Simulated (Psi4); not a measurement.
# HSE03-D3(BJ)/6-31+G(d) (density fitting, Cartesian functions) run of C3HN (cyanoacetylene), part 2 of 2

Psi4 1.11. The steps go on from the part before.

### Step 3. A single-point energy at HSE03-D3(BJ)/6-31+G(d) (density fitting, Cartesian functions, ddPCM acetonitrile)

Input file run_ase.py:

```python
import numpy as np
from ase.calculators.psi4 import Psi4
from ase import Atoms

mol = Atoms(['C', 'C', 'C', 'N', 'H'], positions=[
    [-0.137800, 1.253000, 0.148800],
    [-0.000300, 0.068900, 0.002100],
    [0.157500, -1.280600, -0.165000],
    [0.291100, -2.418400, -0.305600],
    [-0.260600, 2.303500, 0.278300],
])
calc = Psi4(atoms=mol, method='hse03-d3(bj)', basis='6-31+G*', memory='1600MB', num_threads=1, charge=0, multiplicity=1, label='psi4-calc')
calc.psi4.set_options({'scf_type': 'df', 'ddx': True, 'ddx_model': 'pcm', 'ddx_solvent': 'acetonitrile', 'ddx_radii_set': 'uff'})
mol.calc = calc

print(f'energy: {mol.get_potential_energy():.6f} eV')
```

The run is started by

```console
$ python run_ase.py
```

psi4-calc.dat:

```text
PCM or DDX continuum solvation does not make use of molecular symmetry: further calculations in C1 point group.

   => Loading Basis Set <=

    Name: 6-31+G*
    Role: ORBITAL
    Keyword: BASIS

   => HSE03-D3(BJ): Empirical Dispersion <=

        s6 =       1.000000
        s8 =       1.124300
        a1 =       0.000000
        a2 =       6.888900

         ---------------------------------------------------------
                                   SCF
                              RKS Reference
                        1 Threads,   1525 MiB Core
         ---------------------------------------------------------

  ==> Geometry <==

    Molecular point group: c1
    Full point group: C1

    Geometry (in Angstrom), charge = 0, multiplicity = 1:

       Center              X                  Y                   Z               Mass
    ------------   -----------------  -----------------  -----------------  -----------------
         C           -0.217125315094     1.861652460492     0.230509238378    12.000000000000
         C           -0.079625315094     0.677552460492     0.083809238378    12.000000000000
         C            0.078174684906    -0.671947539508    -0.083290761622    12.000000000000
         N            0.211774684906    -1.809747539508    -0.223890761622    14.003074004430
         H           -0.339925315094     2.912152460492     0.360009238378     1.007825032230

  Running in c1 symmetry.

  Rotational constants: A = 2142890.72636  B =      0.15322  C =      0.15322 [cm^-1]
  Rotational constants: A = 64242247808.19424  B =   4593.39162  C =   4593.39132 [MHz]
  Nuclear repulsion =   77.250015080974137

  Charge       = 0
  Multiplicity = 1
  Electrons    = 26
  Nalpha       = 13
  Nbeta        = 13

  ==> Algorithm <==

  SCF Algorithm Type is DF.
  DIIS enabled.
  MOM disabled.
  Fractional occupation disabled.
  Guess Type is SAD.
  Energy threshold   = 1.00e-06
  Density threshold  = 1.00e-06
  Integral threshold = 1.00e-12

  ==> Primary Basis <==

  Basis Set: 6-31+G*
    Blend: 6-31+G*
    Number of shells: 34
    Number of basis functions: 78
    Number of Cartesian functions: 78
    Spherical Harmonics?: false
    Max angular momentum: 2

  ==> DFT Potential <==

   => LibXC <=

    Version 7.1.2

   => Composite Functional: HSE03-D3BJ2B <=

    HSE03-d3bj2b Hyb-GGA Exchange-Correlation Functional

    Deriv               =              1
    GGA                 =           TRUE
    Meta                =          FALSE

    Exchange Hybrid     =           TRUE
    MP2 Hybrid          =          FALSE

   => Exchange Functionals <=

    1.0000   short-range part of the PBE (default w=0 gives PBEh) [omega = 0.1061]
    -0.2500   short-range part of the PBE (default w=0 gives PBEh) [omega = 0.1061]

   => Exact (HF) Exchange <=

    -0.2500            HF,LR [omega = 0.1061]
    0.2500               HF

   => Correlation Functionals <=

    1.0000   Perdew, Burke & Ernzerhof

   => LibXC Density Thresholds  <==

    XC_HYB_GGA_XC_HSE03:  1.00E-15

   => Molecular Quadrature <=

    Radial Scheme          =       TREUTLER
    Pruning Scheme         =           NONE
    Nuclear Scheme         =       TREUTLER

    Blocking Scheme        =         OCTREE
    BS radius alpha        =              1
    Pruning alpha          =              1
    Radial Points          =             75
    Spherical Points       =            302
    Total Points           =         109984
    Total Blocks           =            886
    Max Points             =            256
    Max Functions          =             77
    Weights Tolerance      =       1.00E-15

   => Loading Basis Set <=

    Name: (6-31+G* AUX)
    Role: JKFIT
    Keyword: DF_BASIS_SCF

  +----------------------------------------------------------------+
  |                                                                |
  |                        888      888 Y8b    d8Y                 |
  |                        888      888  Y8b  d8Y                  |
  |                        888      888   Y8888Y                   |
  |                    .d88888  .d88888    Y88Y                    |
  |                   d88  888 d88  888    d88b                    |
  |                   888  888 888  888   d8888b                   |
  |                   Y88b 888 Y88b 888  d8Y  Y8b                  |
  |                     Y88888   Y88888 d8Y    Y8b                 |
  |                                                                |
  |                              |
  |                         Version: 0.7.0                         |
  |                                                                |
  +----------------------------------------------------------------+
    enable_fmm              = True
    eta                     = 0.1
    fmm_local_lmax          = 6
    fmm_multipole_lmax      = 9
    incore                  = False
    jacobi_n_diis           = 20
    lmax                    = 9
    logfile                 =
    maxiter                 = 100
    n_lebedev               = 302
    n_proc                  = 1
    shift                   = 0.0
    solvent_kappa           = 0.0
    solvent_epsilon         = 35.688
    solvent_epsilon_optical = 1.806
    tol                     = 1e-08

    DDX numerical integration setup:

    dft_block_scheme     = ATOMIC
    dft_nuclear_scheme   = BECKE
    dft_pruning_scheme   = ROBUST
    dft_radial_points    = 35
    dft_radial_scheme    = BECKE
    dft_spherical_points = 110

    Cavity sphere setup (in Angstrom):

    Charge       X            Y            Z          Radius
    ------   ----------   ----------   ----------   ----------
      6.00    -0.217125     1.861652     0.230509     2.118050
      6.00    -0.079625     0.677552     0.083809     2.118050
      6.00     0.078175    -0.671948    -0.083291     2.118050
      7.00     0.211775    -1.809748    -0.223891     2.013000
      1.00    -0.339925     2.912152     0.360009     1.587300

    Cavity sphere setup (in Bohr):

    Charge       X            Y            Z          Radius
    ------   ----------   ----------   ----------   ----------
      6.00    -0.410307     3.518013     0.435599     4.002534
      6.00    -0.150470     1.280389     0.158377     4.002534
      6.00     0.147729    -1.269797    -0.157397     4.002534
      7.00     0.400196    -3.419927    -0.423092     3.804019
      1.00    -0.642366     5.503171     0.680319     2.999562

  ==> Integral Setup <==

  DFHelper Memory: AOs need 0.061 GiB; user supplied 0.903 GiB.
  SCF_SUBTYPE=INCORE selected. In-core MEM_DF algorithm will be used.
  Using in-core AOs.

  ==> MemDFJK: Density-Fitted J/K Matrices <==

    J tasked:                   Yes
    K tasked:                   Yes
    wK tasked:                  Yes
    Omega:                1.061E-01
    Memory [MiB]:               924
    Algorithm:                 Core
    Schwarz Cutoff:           1E-12
    Mask sparsity (%):       0.8547
    Fitting Condition:        1E-10

   => Auxiliary Basis Set <=

  Basis Set: (6-31+G* AUX)
    Blend: HEAVY-AUG-CC-PVDZ-JKFIT
    Number of shells: 121
    Number of basis functions: 429
    Number of Cartesian functions: 429
    Spherical Harmonics?: false
    Max angular momentum: 3

  Cached 100.0% of DFT collocation blocks in 0.215 [GiB].

  Minimum eigenvalue in the overlap matrix is 2.3634492913E-06.
  Reciprocal condition number of the overlap matrix is 2.7788087161E-07.
    Using symmetric orthogonalization.

  ==> Pre-Iterations <==

  SCF Guess: Superposition of Atomic Densities via on-the-fly atomic UHF (no occupation information).

   -------------------------
    Irrep   Nso     Nmo
   -------------------------
     A         78      78
   -------------------------
    Total      78      78
   -------------------------

  ==> Iterations <==

                           Total Energy        Delta E     RMS |[F,P]|

   @DF-RKS iter SAD:  -168.85158890775728   -1.68852e+02   0.00000e+00
   @DF-RKS iter   1:  -169.46133093896981   -6.09742e-01   8.04886e-03 ADIIS/DIIS
   @DF-RKS iter   2:  -169.46132150164445    9.43733e-06   8.15098e-03 ADIIS/DIIS
   @DF-RKS iter   3:  -169.63729341821332   -1.75972e-01   3.55666e-03 ADIIS/DIIS
   @DF-RKS iter   4:  -169.67487503633788   -3.75816e-02   4.66817e-04 ADIIS/DIIS
   @DF-RKS iter   5:  -169.67537707206418   -5.02036e-04   2.61728e-04 ADIIS/DIIS
   @DF-RKS iter   6:  -169.67554559235865   -1.68520e-04   9.70399e-05 DIIS
   @DF-RKS iter   7:  -169.67557289409791   -2.73017e-05   1.58257e-05 DIIS
   @DF-RKS iter   8:  -169.67557382155303   -9.27455e-07   5.64373e-07 DIIS
  Energy and wave function converged.

  ==> Post-Iterations <==

   Electrons on quadrature grid:
      Ntotal   =   26.0000002351 ; deviation = 2.351e-07

    Orbital Energies [Eh]
    ---------------------

    Doubly Occupied:

       1A    -14.436151     2A    -10.319456     3A    -10.297786
       4A    -10.294555     5A     -0.967610     6A     -0.834334
       7A     -0.699985     8A     -0.564999     9A     -0.422287
      10A     -0.422285    11A     -0.415550    12A     -0.325453
      13A     -0.325452

    Virtual:

      14A     -0.080342    15A     -0.080339    16A     -0.003368
      17A     -0.000884    18A      0.037961    19A      0.044030
      20A      0.044306    21A      0.074482    22A      0.077811
      23A      0.077962    24A      0.130827    25A      0.132260
      26A      0.133426    27A      0.144730    28A      0.145085
      29A      0.154753    30A      0.181566    31A      0.223708
      32A      0.224195    33A      0.235702    34A      0.256093
      35A      0.319629    36A      0.531570    37A      0.641214
      38A      0.641235    39A      0.651956    40A      0.678232
      41A      0.678259    42A      0.757013    43A      0.772737
      44A      0.772760    45A      0.874937    46A      0.936103
      47A      0.989368    48A      0.989447    49A      1.051494
      50A      1.116526    51A      1.248625    52A      1.307993
      53A      1.308000    54A      1.396791    55A      1.396795
      56A      1.436065    57A      1.517493    58A      1.517494
      59A      1.614099    60A      1.755256    61A      1.755257
      62A      1.822432    63A      1.822439    64A      1.977873
      65A      1.988314    66A      1.988372    67A      2.310430
      68A      2.310432    69A      2.506767    70A      2.973805
      71A      3.017224    72A      3.017225    73A      3.137332
      74A      3.585279    75A      4.191515    76A      4.359255
      77A      4.527869    78A      5.294557

    Final Occupation by Irrep:
              A
    DOCC [    13 ]
    NA   [    13 ]
    NB   [    13 ]

  @DF-RKS Final Energy:  -169.67557382155303

   => Energetics <=

    Nuclear Repulsion Energy =             77.2500150809741370
    One-Electron Energy =                -379.9603905873988197
    Two-Electron Energy =                 151.3156311409262287
    DFT Exchange-Correlation Energy =     -18.2704796931074220
    Empirical Dispersion Energy =          -0.0025877520513318
    VV10 Nonlocal Energy =                  0.0000000000000000
    DD Solvation Energy =                 -0.0077620108958291
    Total Energy =                       -169.6755738215530300

Computation Completed

Properties will be evaluated at   0.000000,   0.000000,   0.000000 [a0]

Properties computed using the SCF density matrix

 Multipole Moments:

 ------------------------------------------------------------------------------------
     Multipole            Electronic (a.u.)      Nuclear  (a.u.)        Total (a.u.)
 ------------------------------------------------------------------------------------

 L = 1.  Multiply by 2.5417464519 to convert [e a0] to [Debye]
 Dipole X            :          0.0878849           -0.3192847           -0.2313998
 Dipole Y            :         -0.7579715            2.7353105            1.9773390
 Dipole Z            :         -0.0937505            0.3381480            0.2443974
 Magnitude           :                                                    2.0057780

 ------------------------------------------------------------------------------------

	total time  =          7 seconds =       0.12 minutes
```

The script printed:

```text
energy: -4617.107538 eV
```

Wall time 8.7 s (1 thread of INTEL XEON PLATINUM 8581C at 2.30GHz (Emerald Rapids), shared host); peak memory 0.52 GiB.

### Step 4. Results

What follows sums up all 2 parts.

At HSE03-D3(BJ)/6-31+G* (density fitting, Cartesian functions):

| quantity | value |
| --- | --- |
| gas phase: total energy | -169.66932 Eh |
| gas phase: dipole moment | 3.96 D |
| gas phase: HOMO energy | -8.88 eV |
| gas phase: LUMO energy | -2.21 eV |
| gas phase: HOMO–LUMO gap | 6.67 eV |
| gas phase: dispersion energy | -6.79 kJ/mol |
| ddPCM, acetonitrile: total energy | -169.67557 Eh |
| ddPCM, acetonitrile: dipole moment | 5.10 D |
| ddPCM, acetonitrile: HOMO energy | -8.86 eV |
| ddPCM, acetonitrile: LUMO energy | -2.19 eV |
| ddPCM, acetonitrile: HOMO–LUMO gap | 6.67 eV |
| ddPCM, acetonitrile: dispersion energy | -6.79 kJ/mol |
| ddPCM, acetonitrile: solvent term in the energy | -20.4 kJ/mol |
| energy change from gas to solvent at fixed shape | -0.170 eV |

The solvent model (ddPCM, acetonitrile) lowers the energy by 0.17 eV (−16.4 kJ/mol) at the same shape. It holds the electrostatic part alone, without cavity or dispersion terms. At HSE03-D3(BJ)/6-31+G*: The measured dipole moment is 3.72 D (NIST CCCBDB); the computed value is 0.24 D (6 %) too high.
